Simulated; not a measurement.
# PH2+ (singlet): correlated methods under varied settings at distance P1–H3 = 2.275 Å

What do other methods and options give for PH2+ (singlet) at this geometry, and how long do they take?

Program: an electronic-structure code, Gaussian basis. Level of theory: the settings change from run to run. These are calculated values, not measurements.

9 further runs of the same task are left out: 9 that didn't finish. Runs told in other sessions of the task aren't counted.

## (1) The system

The geometry derives from a PBE0/def2-TZVP stationary point (not a proven minimum). One bond is set to the value named and the two fragments are kept rigid.

3 atoms, charge 1, spin multiplicity 1.

Atoms are counted from 1 here; the program's logs count them from 0.

Bond lengths: P1–H2 1.429 Å.

## (2) MP2 on UHF/STO-3G

Input file in.yaml:

```yaml
crystal:
  periodic: [false, false, false]
  atoms:
    - {symbol: P, position_ang: [0.000000, -0.078824, -0.018544]}
    - {symbol: H, position_ang: [0.000000, 0.916571, -1.044100]}
    - {symbol: H, position_ang: [0.000000, 1.505657, 1.613953]}
basis:
  gaussian: {orbitals: STO-3G}
total_charge: 1
magnetization: {spin_polarized: true, initial_magnetization: 0}
correlation: {method: mp2, electrons: valence}
```

Started as:

```bash
$ dft run in.yaml --threads 1 --pin off --events-out ev --progress --plain --max-ram 2393MiB
```

What it wrote:

```text
Functional definition: HF
  name "HF"
  cite "Fock, Z. Phys. 61, 126 (1930) doi:10.1007/BF01340294"
  parent pbe
  exchange = exact_x
  correlation = 0
115 factors; integrals over basis functions are off by at most 2.4e-5 eV
mean field evaluation 1: about -9186.7279 eV, gradient 3.6e0 eV
mean field evaluation 2: about -9186.7262 eV, gradient 3.6e0 eV
mean field evaluation 4: about -9186.9077 eV, gradient 2.4e-1 eV
mean field evaluation 8: about -9186.9090 eV, gradient 2.3e-6 eV
mean field evaluation 16: about -9188.4669 eV, gradient 1.8e-1 eV
mean field evaluation 32: about -9187.6808 eV, gradient 6.7e0 eV
mean field evaluation 64: about -9188.1299 eV, gradient 2.7e0 eV
mean field evaluation 96: about -9181.8606 eV, gradient 1.6e1 eV
mean field evaluation 128: about -9188.3836 eV, gradient 1.6e-6 eV
mean field evaluation 160: about -9188.3931 eV, gradient 9.3e-1 eV
mean field evaluation 192: about -9188.3877 eV, gradient 4.2e-1 eV
mean field -9188.45821507 eV, -337.6696112430 hartree, gradient 1.3e-6 eV, S^2 0.874752; 19 other end points of the search recorded, 0 dependent functions left out
5 core orbitals not correlated: weight in the atoms' cores, before any rotation towards them, 1.000 or more for the frozen orbitals, at most 0.000 for the correlated occupied ones
reference -9188.45821507 eV, -337.6696112430 hartree; 3, 3 occupied and 3, 3 virtual orbitals, 115 factors
second order -0.61384050 eV of doubles, -0.00000000 eV of singles
Total energy: -9189.07205557 eV, -337.6921694655 hartree
```

Run time: 0.21 s. Hardware: 1 thread of Arm Neoverse V2, shared host.

From the report: ⟨S²⟩ of the determinant 0.875 (pure singlet: 0.00). The determinant of MP2 (⟨S²⟩ 0.87) is far from a pure spin state, so its energy mixes those of several spin states; that is harmless only where they are near-degenerate.

## (3) NEVPT2(2,3)/6-31++G**

Input file in.yaml:

```yaml
crystal:
  periodic: [false, false, false]
  atoms:
    - {symbol: P, position_ang: [0.000000, -0.078824, -0.018544]}
    - {symbol: H, position_ang: [0.000000, 0.916571, -1.044100]}
    - {symbol: H, position_ang: [0.000000, 1.505657, 1.613953]}
basis:
  gaussian: {orbitals: "6-31++G**"}
total_charge: 1
correlation: {method: sc_nevpt2, electrons: outside_noble_gas, active_space: {window: {electrons: 2, orbitals: 3}, states: [{multiplicity: 1, weights: [1, 1, 1]}]}}
accuracy: high
```

Same command.

What it wrote, shortened:

```text
Functional definition: HF
  name "HF"
  cite "Fock, Z. Phys. 61, 126 (1930) doi:10.1007/BF01340294"
  parent pbe
[...]
606 factors; integrals over basis functions are off by at most 4.1e-9 eV
[...]
mean field -9289.96516955 eV, -341.3999230163 hartree, gradient 2.8e-8 eV, S^2 0.000000; 0 other end points of the search recorded, 0 dependent functions left out; unrestricted orbitals would lower it
reference -9289.96516955 eV, -341.3999230163 hartree; 8, 8 occupied and 27, 27 virtual orbitals, 606 factors
state -9291.12033127 eV, -341.4423744268 hartree
state -9289.82314905 eV, -341.3947038594 hartree
state -9284.14803633 eV, -341.1861473135 hartree
state -9291.12033127 eV, -341.4423744268 hartree; corrected -9293.36235481 eV, -341.5247672718 hartree
state -9289.82314905 eV, -341.3947038594 hartree; corrected -9292.28904810 eV, -341.4853239780 hartree
state -9284.14803633 eV, -341.1861473135 hartree; corrected -9287.34226986 eV, -341.3035332308 hartree
Total energy: -9290.99789092 eV, -341.4378748269 hartree
```

It took 0.36 s on 1 thread of Arm Neoverse V2, shared host.

From the report: 5 determinants; active occupations (of the averaged states) 0.93, 0.87, 0.20.

## (4) CCSDT on RHF/def2-mTZVP

Input file in.yaml:

```yaml
crystal:
  periodic: [false, false, false]
  atoms:
    - {symbol: P, position_ang: [0.000000, -0.078824, -0.018544]}
    - {symbol: H, position_ang: [0.000000, 0.916571, -1.044100]}
    - {symbol: H, position_ang: [0.000000, 1.505657, 1.613953]}
basis:
  gaussian: {orbitals: def2-mTZVP, point_charges: [{charge: -1.00, position_ang: [2.708, 0.674, -0.237]}]}
total_charge: 1
magnetization: {spin_polarized: false}
correlation: {method: ccsdt, electrons: outside_noble_gas}
scf: {omitted_lower_state_checks: [cluster_reference]}
output: {forces: true}
```

Same command.

What it wrote, shortened:

```text
Functional definition: HF
  name "HF"
  cite "Fock, Z. Phys. 61, 126 (1930) doi:10.1007/BF01340294"
  parent pbe
[...]
427 factors; integrals over basis functions are off by at most 2.1e-7 eV
[...]
mean field -9295.91992682 eV, -341.6187563097 hartree, gradient 1.9e-6 eV, S^2 0.000000; 0 other end points of the search recorded, 0 dependent functions left out; unrestricted orbitals would lower it
5 core orbitals not correlated: weight in the atoms' cores, before any rotation towards them, 1.000 or more for the frozen orbitals, at most 0.000 for the correlated occupied ones
reference -9295.91992682 eV, -341.6187563097 hartree; 3, 3 occupied and 20, 20 virtual orbitals, 427 factors
second order -2.69292417 eV of doubles, -0.00000000 eV of singles
cycle   1  -3.32892793 eV  change   -6.4e-1 eV  update   1.0e-1
[...]
cycle  19  -4.00081543 eV  change    1.7e-7 eV  update   1.9e-7
[...]
Total energy: -9299.92074224 eV, -341.7657835648 hartree
Atom 0 at     0.000000    -0.078824    -0.018544 Å, force     2.198115     2.098920     1.419882 eV/Å
Atom 1 at     0.000000     0.916571    -1.044100 Å, force     0.070682     0.044497     0.077532 eV/Å
Atom 2 at     0.000000     1.505657     1.613953 Å, force    -0.013460    -1.534538    -1.644472 eV/Å
Dipole moment:     0.159313     0.165168    -0.098127 e Å
Checks for a lower state left out: cluster_reference
```

Wall time 1.1 s (1 thread of Arm Neoverse V2, shared host).

From the report: correlation -4.0008 eV; T1 0.027; largest double amplitude 0.32.

## (5) HF/cc-pVDZ

Input file in.yaml:

```yaml
crystal:
  periodic: [false, false, false]
  atoms:
    - {symbol: P, position_ang: [0.000000, -0.078824, -0.018544]}
    - {symbol: H, position_ang: [0.000000, 0.916571, -1.044100]}
    - {symbol: H, position_ang: [0.000000, 1.505657, 1.613953]}
basis:
  gaussian: {orbitals: cc-pVDZ, fitting: {mean_field: def2-universal-jkfit}}
total_charge: 1
magnetization: {spin_polarized: false}
hamiltonian: {xc: hf}
output: {orbitals: {seedname: orbitals}}
```

Same command.

What it wrote:

```text
Functional definition: HF
  name "HF"
  cite "Fock, Z. Phys. 61, 126 (1930) doi:10.1007/BF01340294"
  parent pbe
  exchange = exact_x
  correlation = 0
164 factors; integrals over basis functions are off by at most 5.9e-1 eV
mean field evaluation 1: about -9290.3106 eV, gradient 6.4e0 eV
mean field evaluation 2: about -9290.5309 eV, gradient 2.0e0 eV
mean field evaluation 4: about -9290.5569 eV, gradient 1.2e-1 eV
mean field -9290.55700096 eV, -341.4216724197 hartree, gradient 1.9e-5 eV, S^2 0.000000; 0 other end points of the search recorded, 0 dependent functions left out
reference -9290.55700096 eV, -341.4216724197 hartree; 8, 8 occupied and 20, 20 virtual orbitals, 164 factors
Total energy: -9290.55700096 eV, -341.4216724197 hartree
```

It took 0.06 s on 1 thread of Arm Neoverse V2, shared host.

## (6) CCSDT(Q)/B on RHF/aug-cc-pVDZ

Edit in.yaml of step 5 so:

```diff
@@ -7,6 +7,5 @@
 basis:
-  gaussian: {orbitals: cc-pVDZ, fitting: {mean_field: def2-universal-jkfit}}
+  gaussian: {orbitals: aug-cc-pVDZ}
 total_charge: 1
 magnetization: {spin_polarized: false}
-hamiltonian: {xc: hf}
-output: {orbitals: {seedname: orbitals}}
+correlation: {method: ccsdt_q_b, electrons: outside_noble_gas}
```

Same command.

What it wrote, shortened:

```text
Functional definition: HF
  name "HF"
  cite "Fock, Z. Phys. 61, 126 (1930) doi:10.1007/BF01340294"
  parent pbe
[...]
772 factors; integrals over basis functions are off by at most 1.8e-7 eV
[...]
mean field -9290.64756455 eV, -341.4250005702 hartree, gradient 7.4e-7 eV, S^2 0.000000; 0 other end points of the search recorded, 0 dependent functions left out; unrestricted orbitals would lower it
5 core orbitals not correlated: weight in the atoms' cores, before any rotation towards them, 1.000 or more for the frozen orbitals, at most 0.000 for the correlated occupied ones
reference -9290.64756455 eV, -341.4250005702 hartree; 3, 3 occupied and 37, 37 virtual orbitals, 772 factors
second order -3.06005814 eV of doubles, -0.00000000 eV of singles
cycle   1  -3.69748092 eV  change   -6.4e-1 eV  update   9.4e-2
[...]
cycle  18  -4.32120787 eV  change   -1.5e-7 eV  update   1.3e-7
perturbative correction -0.00769130 eV, -0.0002826499 hartree
Total energy: -9294.97646371 eV, -341.5840846801 hartree
```

Wall time 2.5 s (1 thread of Arm Neoverse V2, shared host).

From the report: correlation -4.3289 eV; T1 0.027; largest double amplitude 0.29.

## (7) MRCISD+Q(relaxed)(2,4)/6-31++G**

Input file in.yaml:

```yaml
crystal:
  periodic: [false, false, false]
  atoms:
    - {symbol: P, position_ang: [0.000000, -0.078824, -0.018544]}
    - {symbol: H, position_ang: [0.000000, 0.916571, -1.044100]}
    - {symbol: H, position_ang: [0.000000, 1.505657, 1.613953]}
basis:
  gaussian: {orbitals: "6-31++G**"}
total_charge: 1
correlation: {method: fic_mrcisd_q_relaxed, electrons: outside_noble_gas, active_space: {window: {electrons: 2, orbitals: 4}, states: [{multiplicity: 1, weights: [0.5, 1, 1]}], root: 1}}
```

Same command.

What it wrote:

```text
Functional definition: HF
  name "HF"
  cite "Fock, Z. Phys. 61, 126 (1930) doi:10.1007/BF01340294"
  parent pbe
  exchange = exact_x
  correlation = 0
551 factors; integrals over basis functions are off by at most 2.2e-7 eV
mean field evaluation 1: about -9289.6573 eV, gradient 7.0e0 eV
mean field evaluation 2: about -9289.6583 eV, gradient 7.0e0 eV
mean field evaluation 4: about -9289.9614 eV, gradient 6.8e-1 eV
mean field evaluation 8: about -9289.9652 eV, gradient 2.1e-5 eV
mean field -9289.96516953 eV, -341.3999230158 hartree, gradient 2.7e-6 eV, S^2 0.000000; 0 other end points of the search recorded, 0 dependent functions left out; unrestricted orbitals would lower it
reference -9289.96516953 eV, -341.3999230158 hartree; 8, 8 occupied and 27, 27 virtual orbitals, 551 factors
state -9291.04385655 eV, -341.4395640325 hartree
state -9289.82117572 eV, -341.3946313406 hartree
state -9284.39710465 eV, -341.1953004056 hartree
contracted CI cycle   1: correlation 0.00000000 eV, 0.0000000000 hartree, residual 1.23e1 eV
contracted CI cycle   2: correlation -2.67071555 eV, -0.0981469861 hartree, residual 2.81e0 eV
contracted CI cycle   3: correlation -2.82188309 eV, -0.1037022909 hartree, residual 1.18e0 eV
contracted CI cycle   4: correlation -2.85149802 eV, -0.1047906193 hartree, residual 5.88e-1 eV
contracted CI cycle   5: correlation -2.85915289 eV, -0.1050719307 hartree, residual 2.97e-1 eV
contracted CI cycle   6: correlation -2.86112606 eV, -0.1051444433 hartree, residual 1.23e-1 eV
contracted CI cycle   7: correlation -2.86150723 eV, -0.1051584510 hartree, residual 6.27e-2 eV
contracted CI cycle   8: correlation -2.86160494 eV, -0.1051620420 hartree, residual 2.76e-2 eV
contracted CI cycle   9: correlation -2.86162367 eV, -0.1051627300 hartree, residual 1.05e-2 eV
contracted CI cycle  10: correlation -2.86162611 eV, -0.1051628198 hartree, residual 4.58e-3 eV
contracted CI cycle  11: correlation -2.86162654 eV, -0.1051628356 hartree, residual 2.40e-3 eV
contracted CI cycle  12: correlation -2.86162665 eV, -0.1051628398 hartree, residual 8.94e-4 eV
state -9291.04385655 eV, -341.4395640325 hartree; corrected -9294.12543237 eV, -341.5528098549 hartree
contracted CI cycle   1: correlation -0.00000000 eV, -0.0000000000 hartree, residual 1.23e1 eV
contracted CI cycle   2: correlation -2.80154646 eV, -0.1029549335 hartree, residual 2.97e0 eV
contracted CI cycle   3: correlation -2.97338922 eV, -0.1092700383 hartree, residual 1.08e0 eV
contracted CI cycle   4: correlation -3.00315146 eV, -0.1103637807 hartree, residual 4.14e-1 eV
contracted CI cycle   5: correlation -3.00758215 eV, -0.1105266054 hartree, residual 1.57e-1 eV
contracted CI cycle   6: correlation -3.00821798 eV, -0.1105499717 hartree, residual 7.40e-2 eV
contracted CI cycle   7: correlation -3.00836205 eV, -0.1105552662 hartree, residual 3.35e-2 eV
contracted CI cycle   8: correlation -3.00839203 eV, -0.1105563681 hartree, residual 1.44e-2 eV
contracted CI cycle   9: correlation -3.00839709 eV, -0.1105565540 hartree, residual 6.34e-3 eV
contracted CI cycle  10: correlation -3.00839820 eV, -0.1105565946 hartree, residual 3.30e-3 eV
contracted CI cycle  11: correlation -3.00839853 eV, -0.1105566067 hartree, residual 1.79e-3 eV
contracted CI cycle  12: correlation -3.00839860 eV, -0.1105566094 hartree, residual 7.15e-4 eV
contracted CI cycle  13: correlation -3.00839861 eV, -0.1105566098 hartree, residual 2.29e-4 eV
state -9289.82117572 eV, -341.3946313406 hartree; corrected -9293.11243371 eV, -341.5155828412 hartree
contracted CI cycle   1: correlation 0.00000000 eV, 0.0000000000 hartree, residual 1.28e1 eV
contracted CI cycle   2: correlation -3.42421526 eV, -0.1258375899 hartree, residual 3.59e0 eV
contracted CI cycle   3: correlation -3.84017361 eV, -0.1411237772 hartree, residual 3.65e0 eV
contracted CI cycle   4: correlation -3.44552448 eV, -0.1266206891 hartree, residual 4.08e0 eV
contracted CI cycle   5: correlation -3.90181986 eV, -0.1433892352 hartree, residual 2.55e0 eV
contracted CI cycle   6: correlation -4.15474044 eV, -0.1526838949 hartree, residual 2.58e0 eV
contracted CI cycle   7: correlation -3.95309295 eV, -0.1452734866 hartree, residual 4.36e0 eV
contracted CI cycle   8: correlation -4.09063053 eV, -0.1503278991 hartree, residual 1.98e0 eV
contracted CI cycle   9: correlation -4.03447201 eV, -0.1482641115 hartree, residual 7.46e0 eV
contracted CI cycle  10: correlation -4.09039695 eV, -0.1503193154 hartree, residual 1.97e0 eV
contracted CI cycle  11: correlation -4.16528147 eV, -0.1530712708 hartree, residual 1.04e0 eV
contracted CI cycle  12: correlation -4.11946338 eV, -0.1513874871 hartree, residual 2.14e0 eV
contracted CI cycle  13: correlation -4.16400221 eV, -0.1530242588 hartree, residual 9.52e-1 eV
contracted CI cycle  14: correlation -4.18209963 eV, -0.1536893266 hartree, residual 4.10e-1 eV
contracted CI cycle  15: correlation -4.16316338 eV, -0.1529934322 hartree, residual 1.34e0 eV
contracted CI cycle  16: correlation -4.17712648 eV, -0.1535065668 hartree, residual 3.56e-1 eV
contracted CI cycle  17: correlation -4.18156529 eV, -0.1536696902 hartree, residual 1.21e0 eV
contracted CI cycle  18: correlation -4.17655317 eV, -0.1534854979 hartree, residual 3.91e-1 eV
contracted CI cycle  19: correlation -4.18137003 eV, -0.1536625143 hartree, residual 2.10e-1 eV
contracted CI cycle  20: correlation -4.18212004 eV, -0.1536900766 hartree, residual 1.52e-1 eV
contracted CI cycle  21: correlation -4.18124587 eV, -0.1536579515 hartree, residual 2.83e-1 eV
contracted CI cycle  22: correlation -4.18252028 eV, -0.1537047853 hartree, residual 1.07e-1 eV
contracted CI cycle  23: correlation -4.18270162 eV, -0.1537114494 hartree, residual 2.09e-1 eV
contracted CI cycle  24: correlation -4.18249035 eV, -0.1537036854 hartree, residual 1.22e-1 eV
contracted CI cycle  25: correlation -4.18286074 eV, -0.1537172968 hartree, residual 6.17e-2 eV
contracted CI cycle  26: correlation -4.18289103 eV, -0.1537184101 hartree, residual 3.83e-2 eV
contracted CI cycle  27: correlation -4.18286437 eV, -0.1537174304 hartree, residual 4.94e-2 eV
contracted CI cycle  28: correlation -4.18290846 eV, -0.1537190506 hartree, residual 2.16e-2 eV
contracted CI cycle  29: correlation -4.18291747 eV, -0.1537193817 hartree, residual 3.29e-2 eV
contracted CI cycle  30: correlation -4.18291100 eV, -0.1537191441 hartree, residual 2.00e-2 eV
contracted CI cycle  31: correlation -4.18292016 eV, -0.1537194806 hartree, residual 1.57e-2 eV
contracted CI cycle  32: correlation -4.18292248 eV, -0.1537195657 hartree, residual 9.83e-3 eV
contracted CI cycle  33: correlation -4.18292090 eV, -0.1537195077 hartree, residual 1.16e-2 eV
contracted CI cycle  34: correlation -4.18292419 eV, -0.1537196286 hartree, residual 7.80e-3 eV
contracted CI cycle  35: correlation -4.18292542 eV, -0.1537196737 hartree, residual 9.62e-3 eV
contracted CI cycle  36: correlation -4.18292477 eV, -0.1537196501 hartree, residual 7.12e-3 eV
contracted CI cycle  37: correlation -4.18292594 eV, -0.1537196931 hartree, residual 7.61e-3 eV
contracted CI cycle  38: correlation -4.18292653 eV, -0.1537197146 hartree, residual 4.39e-3 eV
contracted CI cycle  39: correlation -4.18292628 eV, -0.1537197056 hartree, residual 5.10e-3 eV
contracted CI cycle  40: correlation -4.18292666 eV, -0.1537197194 hartree, residual 3.15e-3 eV
contracted CI cycle  41: correlation -4.18292686 eV, -0.1537197269 hartree, residual 3.11e-3 eV
contracted CI cycle  42: correlation -4.18292679 eV, -0.1537197244 hartree, residual 2.33e-3 eV
contracted CI cycle  43: correlation -4.18292689 eV, -0.1537197281 hartree, residual 2.56e-3 eV
contracted CI cycle  44: correlation -4.18292698 eV, -0.1537197311 hartree, residual 1.21e-3 eV
contracted CI cycle  45: correlation -4.18292696 eV, -0.1537197305 hartree, residual 1.20e-3 eV
contracted CI cycle  46: correlation -4.18292697 eV, -0.1537197310 hartree, residual 9.29e-4 eV
contracted CI cycle  47: correlation -4.18292700 eV, -0.1537197321 hartree, residual 1.03e-3 eV
contracted CI cycle  48: correlation -4.18292700 eV, -0.1537197318 hartree, residual 5.70e-4 eV
contracted CI cycle  49: correlation -4.18292700 eV, -0.1537197319 hartree, residual 6.05e-4 eV
contracted CI cycle  50: correlation -4.18292701 eV, -0.1537197322 hartree, residual 4.26e-4 eV
contracted CI cycle  51: correlation -4.18292701 eV, -0.1537197322 hartree, residual 3.83e-4 eV
contracted CI cycle  52: correlation -4.18292701 eV, -0.1537197322 hartree, residual 2.78e-4 eV
contracted CI cycle  53: correlation -4.18292701 eV, -0.1537197323 hartree, residual 3.09e-4 eV
contracted CI cycle  54: correlation -4.18292701 eV, -0.1537197323 hartree, residual 1.76e-4 eV
contracted CI cycle  55: correlation -4.18292701 eV, -0.1537197323 hartree, residual 1.77e-4 eV
contracted CI cycle  56: correlation -4.18292701 eV, -0.1537197323 hartree, residual 1.15e-4 eV
contracted CI cycle  57: correlation -4.18292701 eV, -0.1537197323 hartree, residual 1.36e-4 eV
contracted CI cycle  58: correlation -4.18292701 eV, -0.1537197323 hartree, residual 8.29e-5 eV
state -9284.39710465 eV, -341.1953004056 hartree; corrected -9291.75739746 eV, -341.4657861774 hartree
Total energy: -9293.11243371 eV, -341.5155828412 hartree
```

Run time: 1.7 s. Hardware: 1 thread of Arm Neoverse V2, shared host.

From the report: 8 determinants; active occupations (of the averaged states) 1.07, 0.75, 0.17, 0.00.

(Part 1 of 2 ends here.)
